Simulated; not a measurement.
According to DFT-r²SCAN+D4 with PAW potentials, Mg in the hcp (Mg type) structure (P6_3/mmc) relaxes to a = 3.228 Å, c = 5.148 Å. Mg has 12 nearest neighbours from 3.18 Å (anticuboctahedral).

Electronic character: metallic (no gap).

Measured, for comparison: V (Å³/atom) 22.65 [static lattice; 0 K; as given in K. Lejaeghere, V. Van Speybroeck, G. Van Oost et al., Critical reviews in solid state and materials sciences (2013), arXiv:1204.2733] against 23.23. The calculation is for a static lattice.

Symmetry was held in the r²SCAN+D4 relaxation. The pairwise dispersion correction was not fitted to metals. Axis ratios of metals converge slowly with the k-mesh, so a and c are less sure than the volume.

Potentials: the earlier of the program's two PAW sets. The files were generated under PBE; for other functionals the program regenerates the frozen cores, and for LDA and PBEsol the local potential too.
